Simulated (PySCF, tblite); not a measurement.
# 1,1-difluoroethene (C₂H₂F₂): infrared bands, NMR shifts and spin-spin couplings

Aim: predict the infrared bands, NMR shifts and spin-spin couplings of 1,1-difluoroethene (C₂H₂F₂) (`C=C(F)F`).

Programs: tblite 0.8.0 and PySCF 2.14.0, with density-fitted response routines of our own. Each step states its level of theory. These are calculated values for one molecule in the gas phase, unless marked as measured. Atoms are numbered from 0 throughout.

**The experiment to reproduce.**

M. E. Harding, PhD thesis, Mainz 2008 (Harding, Lenhart, Auer, Gauss, JCP 2008, 128, 244111) reports, for the gas: ¹⁹F shielding of F2, F3 278.6 ppm.

The runs below are set against these values where they give the same quantity.

## (1) The molecule as given

6 atoms, charge 0, multiplicity 1; geometry from: GFN2-xTB.

Bonds of the start (Å): C0–C1 1.31, C1–F2 1.33, C1–F3 1.33, C0–H4 1.07, C0–H5 1.07.

## (2) Harmonic vibrations with GFN2-xTB

The job: settings as JSON, then the geometry in Å.

```
{"job": {"kind": "ir", "xc": "GFN2-xTB", "basis": "xTB"}, "charge": 0, "multiplicity": 1}
C     -0.718976    -0.078757    -0.106189
C      0.572296     0.063064     0.077800
F      1.231914     1.212448     0.032100
F      1.423324    -0.919782     0.338815
H     -1.334509     0.774474    -0.313302
H     -1.170927    -1.049457    -0.050798
```

Output:

```text
mode    cm-1     km/mol
  1     386.1      0.60
  2     474.3     14.16
  3     535.3     35.27
  4     713.8      0.00
  5     851.4     46.43
  6     917.0     98.17
  7     921.6     12.16
  8    1200.5    287.57
  9    1341.8      1.37
 10    1772.4    262.68
 11    3154.1      4.81
 12    3199.0      0.62
```

The strongest bands and the atoms that carry them (share of the mass-weighted mode):

```csv
cm⁻¹,km/mol,atoms
474,14.2,"F2 39 %, F3 39 %, C0 11 %"
535,35.3,C1 81 %
851,46.4,"H4 40 %, H5 39 %, C0 20 %"
917,98.2,"F3 31 %, F2 29 %, C0 26 %"
922,12.2,"H5 28 %, H4 27 %, C0 24 %, F2 10 %"
1200,287.6,"C1 68 %, F2 10 %"
1772,262.7,"C1 59 %, C0 36 %"
3154,4.8,"H4 49 %, H5 47 %"
```

## (3) Nuclear shieldings: PBE0/pcSseg-1

Same as in step 2 but for these lines:

```diff
@@ -1,2 +1,2 @@
-{"job": {"kind": "ir", "xc": "GFN2-xTB", "basis": "xTB"}, "charge": 0, "multiplicity": 1}
+{"job": {"kind": "nmr", "xc": "PBE0", "basis": "pcSseg-1"}, "charge": 0, "multiplicity": 1}
 C     -0.718976    -0.078757    -0.106189
```

Method: GIAO PBE0/pcSseg-1 NMR shielding, non-relativistic, gas phase.

Output:

```text
coarse grid: 5584 points
cycle   1  E = -276.6456087600  dE =  5.765e-01  |g| = 6.615e-01  |ddm| = 2.105e+00
cycle   2  E = -276.5555444891  dE =  9.006e-02  |g| = 9.632e-01  |ddm| = 8.125e-01
cycle   3  E = -276.7246679940  dE = -1.691e-01  |g| = 6.525e-02  |ddm| = 5.223e-01
cycle   4  E = -276.7254606873  dE = -7.927e-04  |g| = 3.805e-02  |ddm| = 8.343e-02
cycle   5  E = -276.7257404936  dE = -2.798e-04  |g| = 8.820e-03  |ddm| = 2.749e-02
cycle   6  E = -276.7257555351  dE = -1.504e-05  |g| = 2.111e-03  |ddm| = 6.333e-03
cycle   7  E = -276.7257565871  dE = -1.052e-06  |g| = 1.540e-04  |ddm| = 1.388e-03
final grid: 56368 points
cycle   8  E = -276.7618770208  dE = -2.119e-05  |g| = 4.936e-03  |ddm| = 1.227e-02
cycle   9  E = -276.7618741667  dE =  2.854e-06  |g| = 6.655e-03  |ddm| = 6.493e-03
cycle  10  E = -276.7618821940  dE = -8.027e-06  |g| = 7.560e-04  |ddm| = 3.609e-03
cycle  11  E = -276.7618822913  dE = -9.730e-08  |g| = 1.330e-04  |ddm| = 5.966e-04
cycle  12  E = -276.7618822933  dE = -1.965e-09  |g| = 8.575e-05  |ddm| = 1.411e-04
cycle  13  E = -276.7618822951  dE = -1.755e-09  |g| = 1.043e-05  |ddm| = 6.209e-05
cycle  14  E = -276.7618822951  dE = -2.422e-11  |g| = 1.263e-06  |ddm| = 7.273e-06
converged SCF energy = -276.7618822951

GIAO shielding tensors (ppm)
atom      isotropic    diamagn.    paramagn.     s11        s22        s33       span
  0 C      120.121     256.735    -136.614     51.909    139.037    169.417    117.508
  1 C       12.950     248.298    -235.348    -86.400     46.005     79.245    165.646
  2 F      246.551     473.169    -226.618    187.781    235.484    316.390    128.608
  3 F      246.612     473.168    -226.556    187.865    235.548    316.423    128.558
  4 H       27.748      30.028      -2.280     25.392     26.611     31.242      5.850
  5 H       27.754      30.035      -2.281     25.397     26.614     31.250      5.853
```

It took 3.8 s on 1 thread, shared host.

The references, computed at this level on geometries of the same kind, shield at (ppm): ¹H TMS 31.72, ¹³C TMS 186.9, ¹⁹F CFCl3 170.9. Their shielding less the atom's gives the shift. The references are single molecules in the gas phase, so shifts against H2O, NH3, PH3, H3PO4 or CFCl3 are not on the usual liquid scales and can be off by tens of ppm. Atoms listed in one row are averaged.

```csv
atoms,environment,σ (ppm),δ (ppm),δ scaled to CDCl3,measured
C1,fully substituted alkene carbon,12.9,174.0,167.9,–
C0,terminal =CH2 carbon,120.1,66.8,63.3,–
"H4, H5",hydrogen on a terminal =CH2 carbon,27.75,3.97,3.84,–
"F2, F3",vinylic fluorine,246.6,-75.6,–,278.6 (σ)
```

The scaled column applies a straight-line fit of computed shieldings to shifts measured in CDCl3, and one for carbons that bear F (root-mean-square error 0.16 ppm for H, 1.9 ppm for C).

Measured data from: gas, 300 K; M. E. Harding, PhD thesis, Mainz 2008 (Harding, Lenhart, Auer, Gauss, JCP 2008, 128, 244111). (σ) marks an absolute shielding.

The run also stored atomic charges by several schemes (e):

```csv
atoms,Mulliken,IAO,Hirshfeld,ESP fit
C0,-0.31,-0.44,-0.15,-0.77
C1,0.49,0.56,0.18,0.55
"F2, F3",-0.24,-0.24,-0.07,-0.17
```

Mayer bond orders: C0–C1 1.89, C1–F2 1.02, C1–F3 1.02.

## (4) Spin-spin couplings: B3LYP/pcJ-1

Same as in step 3 but for these lines:

```diff
@@ -1,2 +1,2 @@
-{"job": {"kind": "nmr", "xc": "PBE0", "basis": "pcSseg-1"}, "charge": 0, "multiplicity": 1}
+{"job": {"kind": "j", "xc": "B3LYP", "basis": "pcJ-1"}, "charge": 0, "multiplicity": 1}
 C     -0.718976    -0.078757    -0.106189
```

Method: B3LYP/pcJ-1 indirect spin-spin coupling, non-relativistic, gas phase.

Output:

```text
coarse grid: 5584 points
cycle   1  E = -276.9497942759  dE =  5.475e-01  |g| = 7.121e-01  |ddm| = 2.028e+00
cycle   2  E = -276.8218115258  dE =  1.280e-01  |g| = 1.102e+00  |ddm| = 8.916e-01
cycle   3  E = -277.0367967836  dE = -2.150e-01  |g| = 8.511e-02  |ddm| = 5.859e-01
cycle   4  E = -277.0380495280  dE = -1.253e-03  |g| = 5.085e-02  |ddm| = 1.041e-01
cycle   5  E = -277.0385394639  dE = -4.899e-04  |g| = 1.331e-02  |ddm| = 3.682e-02
cycle   6  E = -277.0385734723  dE = -3.401e-05  |g| = 2.606e-03  |ddm| = 8.942e-03
cycle   7  E = -277.0385750300  dE = -1.558e-06  |g| = 1.680e-04  |ddm| = 1.688e-03
final grid: 56368 points
cycle   8  E = -277.0740299586  dE = -1.076e-04  |g| = 5.109e-03  |ddm| = 9.853e-03
cycle   9  E = -277.0740245916  dE =  5.367e-06  |g| = 7.637e-03  |ddm| = 6.349e-03
cycle  10  E = -277.0740342177  dE = -9.626e-06  |g| = 6.375e-04  |ddm| = 4.109e-03
cycle  11  E = -277.0740342641  dE = -4.642e-08  |g| = 4.002e-04  |ddm| = 7.609e-04
cycle  12  E = -277.0740342985  dE = -3.436e-08  |g| = 1.170e-04  |ddm| = 3.225e-04
cycle  13  E = -277.0740343014  dE = -2.938e-09  |g| = 1.212e-05  |ddm| = 7.286e-05
cycle  14  E = -277.0740343015  dE = -3.661e-11  |g| = 1.948e-06  |ddm| = 1.032e-05
converged SCF energy = -277.0740343015

Indirect spin-spin couplings (Hz)
  i      j    bonds     total        FC       PSO       DSO        SD
  0 C    1 C    1    130.689   133.145    -7.393     0.289     4.648
  0 C    2 F    2     25.255    34.126   -19.732    -0.372    11.232
  0 C    3 F    2     25.166    34.051   -19.742    -0.373    11.230
  0 C    4 H    1    175.114   173.214     0.801     0.691     0.408
  0 C    5 H    1    174.962   173.061     0.803     0.691     0.408
  1 C    2 F    1   -373.913  -340.122   -31.548     0.971    -3.215
  1 C    3 F    1   -373.996  -340.210   -31.540     0.971    -3.217
  1 C    4 H    2      0.911     2.488    -1.191    -0.253    -0.133
  1 C    5 H    2      0.873     2.450    -1.193    -0.252    -0.133
  2 F    3 F    2    -74.425    11.805  -110.650    -1.056    25.476
  2 F    4 H    3     -1.125     3.439    -2.934    -0.517    -1.113
  2 F    5 H    3     31.196    34.732    -1.451    -2.559     0.475
  3 F    4 H    3     31.119    34.656    -1.452    -2.559     0.474
  3 F    5 H    3     -1.161     3.400    -2.932    -0.517    -1.112
  4 H    5 H    2     -6.397    -6.784     4.076    -3.729     0.040
```

Wall time 7.8 s (1 thread, shared host).

Couplings of 1 Hz or more, nine at most for each number of bonds, with means over like pairs (isotopes 13C, 19F, 1H):

```csv
pair,bonds,J (Hz),Fermi contact (Hz),dihedral (°),measured size
C1–F2,1,-374.0,-340.2,–,287.0
C0–H4,1,175.0,173.1,–,–
C0–C1,1,130.7,133.1,–,–
F2–F3,2,-74.4,11.8,–,32.7
C0–F2,2,25.2,34.1,–,–
H4–H5,2,-6.4,-6.8,–,–
F2–H5,3,31.2,34.7,-180,–
F2–H4,3,-1.1,3.4,0,–
```

Where two rows join the same classes of atoms, they are the two kinds of pair (J and J′ of an AA′XX′ pattern), each a mean over its own pairs alone.

Measured values: Jessen and Sauer, arXiv:2312.00705.

Shifts (PBE0/pcSseg-1, scaled to CDCl3) and these couplings together give the proton spectrum at 400 MHz below. H–H couplings in it are scaled by factors fitted to measured ones, so they differ from the table.

¹H NMR δ 3.84 (dd, J = 31.2, 1.1 Hz, 2H). The letters are first-order; like nuclei with unlike couplings give more lines.

## (5) Summary of results

| quantity | value |
| --- | --- |
| strongest single infrared mode (GFN2-xTB) | 1200 cm⁻¹, 288 km/mol |
| zero-point energy (GFN2-xTB) | 22.1 kcal/mol |
| ¹³C shifts against TMS (PBE0/pcSseg-1) | 174.0, 66.8 ppm |
| ¹H shifts against TMS (PBE0/pcSseg-1, means over atoms taken as alike) | 3.97 ppm |
| ¹⁹F shifts against CFCl3 (PBE0/pcSseg-1, means over atoms taken as alike) | -75.6 ppm |
| measured, and computed on the same scale | F2 σ 278.6, 246.6 ppm |
| largest coupling of the table (B3LYP/pcJ-1) | ¹J(C,F) C1–F2, -374.0 Hz |

**Reading.** No mode is imaginary among the 12: a minimum at this level. The strongest single mode, at 1200 cm⁻¹, moves mainly C1. GFN2-xTB is a fitted tight-binding method: band positions and strengths are rough. Its intensities can rank the bands wrongly. At PBE0/pcSseg-1: The largest span, 166 ppm, is at C1, where the paramagnetic term is -235 ppm. The one measured ¹⁹F shielding is missed by -32.0 ppm (computed less measured, unscaled). Vibration and temperature are missing from the calculation, so part of the miss against the measured shifts is not the functional's. In the run at B3LYP/pcJ-1, the largest coupling of the table is C1–F2 (mean over like pairs), -374.0 Hz, of which the Fermi-contact term gives -340.2 Hz. Density functionals describe couplings to fluorine poorly, F–F couplings above all, so those rows are rough. The 2 measured couplings differ from the computed sizes by 64.3 Hz on average; vibrational averaging and surroundings are not included.
